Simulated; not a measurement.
**Al₂+ (doublet): PBE, BLYP, r2SCAN, B97M-V, PBE0, B3LYP, wB97M-V, B2PLYP over vertical gaps between states, def2-QZVPP**

How well do these functionals follow the top wave-function level for Al₂+ (doublet) over vertical gaps between states?

Computed with an electronic-structure code, Gaussian basis. Level: def2-QZVPP, all electrons in the functionals, frozen cores in the correlation of double hybrids and RPA.

Plan: PBE, BLYP, r2SCAN, B97M-V, PBE0, B3LYP, wB97M-V, B2PLYP, at charge 1, doublet; charge 1, quartet.

## (1) The geometry

The geometry is a PBE0/def2-TZVP stationary point (not a proven minimum).

2 atoms, charge 1, spin multiplicity 2.

Atoms are counted from 1 here; the program's logs count them from 0.

No contacts short enough for the rule that draws bonds.

No dispersion term is added; B97M-V, wB97M-V hold VV10 nonlocal correlation. B3LYP takes the VWN-RPA correlation.

The geometry shown and the zero of energy belong to the point charge 1, doublet. The yardstick, UCCSD(T), and other wave-function levels (R restricted, U unrestricted, valence and pair active spaces) come from earlier runs.

## (2) PBE, charge 1, doublet

in.yaml

```yaml
crystal:
  periodic: [false, false, false]
  atoms:
    - {symbol: Al, position_ang: [0.000000, 0.000000, 0.000000]}
    - {symbol: Al, position_ang: [0.000000, 0.000000, 3.237000]}
basis:
  gaussian: {orbitals: "def2-QZVPP.json"}
total_charge: 1
magnetization: {spin_polarized: true, initial_magnetization: 1}
hamiltonian: {xc: {name: PBE}}
output: {orbitals: {seedname: orbitals}}
```

Started as:

```console
$ dft run in.yaml --threads 1 --pin off --events-out ev --progress --plain --max-ram 2393MiB
```

Output:

```text
Functional definition: PBE
  name "PBE"
  cite "Perdew, Burke & Ernzerhof, Phys. Rev. Lett. 77, 3865 (1996) doi:10.1103/PhysRevLett.77.3865"
  parent pbe
  parameter kappa = 0.804
  parameter beta = 0.06672455060314922
  exchange = pbe_x(kappa = kappa, mu = beta*pi^2/3)
  correlation = pbe_c(beta = beta)
692 factors; their error is unknown
mean field evaluation 1: about -13178.2610 eV, gradient 6.4e0 eV
mean field evaluation 2: about -13178.4255 eV, gradient 6.4e0 eV
mean field evaluation 4: about -13178.6996 eV, gradient 1.6e-1 eV
mean field evaluation 8: about -13178.6923 eV, gradient 1.2e-3 eV
mean field evaluation 16: about -13178.0369 eV, gradient 3.0e0 eV
mean field evaluation 32: about -13178.2906 eV, gradient 3.1e0 eV
mean field -13178.69225416 eV, -484.3080075019 hartree, gradient 2.8e-6 eV, S^2 0.758848; 4 other end points of the search recorded, 0 dependent functions left out
reference -13178.69230010 eV, -484.3080091900 hartree; 13, 12 occupied and 127, 128 virtual orbitals, 692 factors
Total energy: -13178.69230010 eV, -484.3080091900 hartree
```

Run time: 6.5 s. Hardware: 1 thread of Arm Neoverse V2, shared host.

From the report: ⟨S²⟩ of the determinant 0.759 (pure doublet: 0.75).

## (3) PBE, charge 1, quartet

Edit in.yaml of step 2 so:

```diff
@@ -8,3 +8,3 @@
 total_charge: 1
-magnetization: {spin_polarized: true, initial_magnetization: 1}
+magnetization: {spin_polarized: true, initial_magnetization: 3}
 hamiltonian: {xc: {name: PBE}}
```

Launched as before.

Output, shortened:

```text
Functional definition: PBE
  name "PBE"
  cite "Perdew, Burke & Ernzerhof, Phys. Rev. Lett. 77, 3865 (1996) doi:10.1103/PhysRevLett.77.3865"
  parent pbe
[...]
692 factors; their error is unknown
[...]
mean field -13175.42658733 eV, -484.1879964594 hartree, gradient 2.0e-5 eV, S^2 3.751580; 11 other end points of the search recorded, 0 dependent functions left out
reference -13175.42664031 eV, -484.1879984066 hartree; 14, 11 occupied and 126, 129 virtual orbitals, 692 factors
Total energy: -13175.42664031 eV, -484.1879984066 hartree
```

Run time: 15 s. Hardware: 1 thread of Arm Neoverse V2, shared host; peak memory 0.26 GiB.

From the report: ⟨S²⟩ of the determinant 3.752 (pure quartet: 3.75).

From charge 1, doublet: +315.1 kJ/mol.

## (4) BLYP, charge 1, doublet

Edit in.yaml of step 3 so:

```diff
@@ -8,4 +8,3 @@
 total_charge: 1
-magnetization: {spin_polarized: true, initial_magnetization: 3}
-hamiltonian: {xc: {name: PBE}}
-output: {orbitals: {seedname: orbitals}}
+magnetization: {spin_polarized: true, initial_magnetization: 1}
+hamiltonian: {xc: {name: BLYP}}
```

Same command.

Output:

```text
Functional definition: BLYP
  name "BLYP"
  cite "Becke, Phys. Rev. A 38, 3098 (1988) doi:10.1103/PhysRevA.38.3098"
  cite "Lee, Yang & Parr, Phys. Rev. B 37, 785 (1988) doi:10.1103/PhysRevB.37.785"
  parameter beta = 0.0042
  parameter a = 0.04918
  parameter b = 0.132
  parameter c = 0.2533
  parameter d = 0.349
  exchange = b88_x(beta = beta)
  correlation = lyp_c(a = a, b = b, c = c, d = d)
692 factors; their error is unknown
mean field evaluation 1: about -13186.2921 eV, gradient 7.0e0 eV
mean field evaluation 2: about -13186.4685 eV, gradient 7.0e0 eV
mean field evaluation 4: about -13186.7806 eV, gradient 2.0e-1 eV
mean field evaluation 8: about -13186.7733 eV, gradient 8.6e-4 eV
mean field evaluation 16: about -13186.2478 eV, gradient 1.4e-1 eV
mean field evaluation 32: about -13186.7733 eV, gradient 1.5e-5 eV
mean field -13186.77326061 eV, -484.6049790115 hartree, gradient 1.5e-5 eV, S^2 0.756094; 4 other end points of the search recorded, 0 dependent functions left out
reference -13186.77354623 eV, -484.6049895077 hartree; 13, 12 occupied and 127, 128 virtual orbitals, 692 factors
Total energy: -13186.77354623 eV, -484.6049895077 hartree
```

Run time: 7 s. Hardware: 1 thread of Arm Neoverse V2, shared host.

From the report: ⟨S²⟩ of the determinant 0.756 (pure doublet: 0.75).

## (5) BLYP, charge 1, quartet

Edit in.yaml of step 4 so:

```diff
@@ -8,3 +8,3 @@
 total_charge: 1
-magnetization: {spin_polarized: true, initial_magnetization: 1}
+magnetization: {spin_polarized: true, initial_magnetization: 3}
 hamiltonian: {xc: {name: BLYP}}
```

The command is unchanged.

Output, shortened:

```text
Functional definition: BLYP
  name "BLYP"
  cite "Becke, Phys. Rev. A 38, 3098 (1988) doi:10.1103/PhysRevA.38.3098"
  cite "Lee, Yang & Parr, Phys. Rev. B 37, 785 (1988) doi:10.1103/PhysRevB.37.785"
[...]
692 factors; their error is unknown
[...]
mean field -13183.23222866 eV, -484.4748484874 hartree, gradient 1.1e-6 eV, S^2 3.751556; 11 other end points of the search recorded, 0 dependent functions left out
reference -13183.23251314 eV, -484.4748589420 hartree; 14, 11 occupied and 126, 129 virtual orbitals, 692 factors
Total energy: -13183.23251314 eV, -484.4748589420 hartree
```

Wall time 16 s (1 thread of Arm Neoverse V2, shared host); peak memory 0.26 GiB.

From the report: ⟨S²⟩ of the determinant 3.752 (pure quartet: 3.75).

From charge 1, doublet: +341.7 kJ/mol.

## (6) r2SCAN, charge 1, doublet

Edit in.yaml of step 5 so:

```diff
@@ -8,3 +8,3 @@
 total_charge: 1
-magnetization: {spin_polarized: true, initial_magnetization: 3}
-hamiltonian: {xc: {name: BLYP}}
+magnetization: {spin_polarized: true, initial_magnetization: 1}
+hamiltonian: {xc: {name: r2SCAN}}
```

Same command.

Output, shortened:

```text
Functional definition: r2SCAN
  name "r2SCAN"
  cite "Furness, Kaplan, Ning, Perdew & Sun, J. Phys. Chem. Lett. 11, 8208 (2020) doi:10.1021/acs.jpclett.0c02405"
  cite "Furness, Kaplan, Ning, Perdew & Sun, J. Phys. Chem. Lett. 11, 9248 (2020) doi:10.1021/acs.jpclett.0c03077"
  parent r2scan
[...]
692 factors; their error is unknown
[...]
mean field -13184.16016311 eV, -484.5089494497 hartree, gradient 1.0e-5 eV, S^2 0.775012; 4 other end points of the search recorded, 0 dependent functions left out
reference -13184.16018238 eV, -484.5089501578 hartree; 13, 12 occupied and 127, 128 virtual orbitals, 692 factors
Total energy: -13184.16018238 eV, -484.5089501578 hartree
```

It took 16 s on 1 thread of Arm Neoverse V2, shared host; peak memory 0.28 GiB.

From the report: ⟨S²⟩ of the determinant 0.775 (pure doublet: 0.75).

## (7) r2SCAN, charge 1, quartet

Edit in.yaml of step 6 so:

```diff
@@ -8,3 +8,3 @@
 total_charge: 1
-magnetization: {spin_polarized: true, initial_magnetization: 1}
+magnetization: {spin_polarized: true, initial_magnetization: 3}
 hamiltonian: {xc: {name: r2SCAN}}
```

Same command.

Output, shortened:

```text
Functional definition: r2SCAN
  name "r2SCAN"
  cite "Furness, Kaplan, Ning, Perdew & Sun, J. Phys. Chem. Lett. 11, 8208 (2020) doi:10.1021/acs.jpclett.0c02405"
  cite "Furness, Kaplan, Ning, Perdew & Sun, J. Phys. Chem. Lett. 11, 9248 (2020) doi:10.1021/acs.jpclett.0c03077"
  parent r2scan
[...]
692 factors; their error is unknown
[...]
mean field -13181.15272839 eV, -484.3984282620 hartree, gradient 2.0e-5 eV, S^2 3.760389; 15 other end points of the search recorded, 0 dependent functions left out
reference -13181.15275277 eV, -484.3984291579 hartree; 14, 11 occupied and 126, 129 virtual orbitals, 692 factors
Total energy: -13181.15275277 eV, -484.3984291579 hartree
```

Run time: 50 s. Hardware: 1 thread of Arm Neoverse V2, shared host; peak memory 0.33 GiB.

From the report: ⟨S²⟩ of the determinant 3.760 (pure quartet: 3.75).

From charge 1, doublet: +290.2 kJ/mol.

## (8) B97M-V, charge 1, doublet

Edit in.yaml of step 7 so:

```diff
@@ -8,3 +8,3 @@
 total_charge: 1
-magnetization: {spin_polarized: true, initial_magnetization: 3}
-hamiltonian: {xc: {name: r2SCAN}}
+magnetization: {spin_polarized: true, initial_magnetization: 1}
+hamiltonian: {xc: {name: B97M-V}}
```

Same command.

Output, shortened:

```text
Functional definition: B97M-V
  name "B97M-V"
  cite "Mardirossian & Head-Gordon, J. Chem. Phys. 142, 074111 (2015) doi:10.1063/1.4907719"
  cite "Becke, J. Chem. Phys. 107, 8554 (1997) doi:10.1063/1.475007"
  cite "Vydrov & Van Voorhis, J. Chem. Phys. 133, 244103 (2010) doi:10.1063/1.3521275"
  # Of w^i u^j: cxij and so on, Table III.
[...]
  gx(w, u) = cx00 + cx01*u + cx02*u^2 + (cx10 + cx11*u)*w
  gss(w, u) = css00 + css02*u^2 + css10*w + (css32*w^3 + css42*w^4)*u^2
  gos(w, u) = cos00 + cos01*u + cos03*u^3 + cos10*w + cos32*w^3*u^2
[...]
      + integral(e_c_pw_mod_opposite_spin*gos(b97_w_opposite, b97_u_opposite)) + vv10(b, c)
692 factors; their error is unknown
[...]
mean field -13182.57356120 eV, -484.4506429047 hartree, gradient 8.7e-6 eV, S^2 0.759366; 4 other end points of the search recorded, 0 dependent functions left out
reference -13182.57362833 eV, -484.4506453717 hartree; 13, 12 occupied and 127, 128 virtual orbitals, 692 factors
Total energy: -13182.57362833 eV, -484.4506453717 hartree
```

Wall time 23 s (1 thread of Arm Neoverse V2, shared host); peak memory 0.33 GiB.

From the report: ⟨S²⟩ of the determinant 0.759 (pure doublet: 0.75).

## (9) B97M-V, charge 1, quartet

Edit in.yaml of step 8 so:

```diff
@@ -8,3 +8,3 @@
 total_charge: 1
-magnetization: {spin_polarized: true, initial_magnetization: 1}
+magnetization: {spin_polarized: true, initial_magnetization: 3}
 hamiltonian: {xc: {name: B97M-V}}
```

Launched as before.

Output, shortened:

```text
Functional definition: B97M-V
  name "B97M-V"
  cite "Mardirossian & Head-Gordon, J. Chem. Phys. 142, 074111 (2015) doi:10.1063/1.4907719"
  cite "Becke, J. Chem. Phys. 107, 8554 (1997) doi:10.1063/1.475007"
  cite "Vydrov & Van Voorhis, J. Chem. Phys. 133, 244103 (2010) doi:10.1063/1.3521275"
  # Of w^i u^j: cxij and so on, Table III.
[...]
  gx(w, u) = cx00 + cx01*u + cx02*u^2 + (cx10 + cx11*u)*w
  gss(w, u) = css00 + css02*u^2 + css10*w + (css32*w^3 + css42*w^4)*u^2
  gos(w, u) = cos00 + cos01*u + cos03*u^3 + cos10*w + cos32*w^3*u^2
[...]
      + integral(e_c_pw_mod_opposite_spin*gos(b97_w_opposite, b97_u_opposite)) + vv10(b, c)
692 factors; their error is unknown
[...]
mean field -13179.35933287 eV, -484.3325221923 hartree, gradient 6.7e-6 eV, S^2 3.752859; 7 other end points of the search recorded, 0 dependent functions left out
reference -13179.35940703 eV, -484.3325249176 hartree; 14, 11 occupied and 126, 129 virtual orbitals, 692 factors
Total energy: -13179.35940703 eV, -484.3325249176 hartree
```

It took 36 s on 1 thread of Arm Neoverse V2, shared host; peak memory 0.37 GiB.

From the report: ⟨S²⟩ of the determinant 3.753 (pure quartet: 3.75).

From charge 1, doublet: +310.1 kJ/mol.

## (10) PBE0, charge 1, doublet

Edit in.yaml of step 9 so:

```diff
@@ -8,3 +8,4 @@
 total_charge: 1
-magnetization: {spin_polarized: true, initial_magnetization: 3}
-hamiltonian: {xc: {name: B97M-V}}
+magnetization: {spin_polarized: true, initial_magnetization: 1}
+hamiltonian: {xc: {name: PBE0}}
+output: {orbitals: {seedname: orbitals}}
```

The command is unchanged.

Output:

```text
Functional definition: PBE0
  name "PBE0"
  cite "Adamo & Barone, J. Chem. Phys. 110, 6158 (1999) doi:10.1063/1.478522"
  cite "Perdew, Burke & Ernzerhof, Phys. Rev. Lett. 77, 3865 (1996) doi:10.1103/PhysRevLett.77.3865"
  parent pbe
  parameter a = 0.25
  parameter kappa = 0.804
  parameter beta = 0.06672455060314922
  exchange = (1 - a)*pbe_x(kappa = kappa, mu = beta*pi^2/3) + a*exact_x
  correlation = pbe_c(beta = beta)
802 factors; their error is unknown
mean field evaluation 1: about -13179.4578 eV, gradient 5.4e0 eV
mean field evaluation 2: about -13179.6760 eV, gradient 3.8e0 eV
mean field evaluation 4: about -13179.7434 eV, gradient 1.2e-1 eV
mean field evaluation 8: about -13179.7553 eV, gradient 1.2e-2 eV
mean field evaluation 16: about -13179.3493 eV, gradient 2.5e0 eV
mean field -13179.75530939 eV, -484.3470740612 hartree, gradient 1.2e-5 eV, S^2 0.766609; 1 other end points of the search recorded, 0 dependent functions left out
reference -13179.75534386 eV, -484.3470753276 hartree; 13, 12 occupied and 127, 128 virtual orbitals, 802 factors
Total energy: -13179.75534386 eV, -484.3470753276 hartree
```

Wall time 4.1 s (1 thread of Arm Neoverse V2, shared host); peak memory 0.25 GiB.

From the report: ⟨S²⟩ of the determinant 0.767 (pure doublet: 0.75).

(Continued in part 2 of 2.)
